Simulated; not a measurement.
With DFT-PBE with PAW potentials, KNbO₃ in the cubic perovskite structure (Pm-3m) relaxes to a = 4.026 Å. K has 12 nearest neighbours from 2.85 Å (cuboctahedral); Nb has 6 nearest neighbours from 2.01 Å (octahedral). Against the elements it lies at -2.50 eV/atom, with no fitted shifts.

It is gapped at this level: 1.53 eV (indirect). The valence maximum lies at R and the conduction minimum at Γ. HSE06 on the same cell gives 2.75 eV. Gap from PBE with spin–orbit coupling: 1.49 eV.

An equation-of-state fit gives a bulk modulus of 175 GPa. The relaxed-ion elastic constants in GPa are C11 = 380, C12 = 73.6, C44 = 93.0. The elastic constants imply a Debye temperature near 698 K. Perturbation theory gives ε∞ = 6.46. Born charges are K +1.14, Nb +9.67, O -3.60 e. The phonon dispersion is unstable, down to 243i cm⁻¹. Without the LO–TO term the highest mode at Γ lies at 465 cm^-1. Bader charges are K +0.82, Nb +2.75, O -1.19 e.

Measured, for comparison: a (Å) 4.020 [high temperature; as given in Yubo Zhang, Jianwei Sun, John P. Perdew et al., Physical review. B. (2017), arXiv:1702.04817] against 4.026. The calculation is for a static lattice.

This is a known high-temperature phase of the composition, computed here at zero pressure and temperature. Symmetry was held in the PBE relaxation. No spin polarisation was allowed. The references are the lowest solids computed at this level, not always the standard phases (solids in place of the gases). Spin–orbit coupling is left out wherever it is not named.

Potentials: the later of the program's two PAW sets.
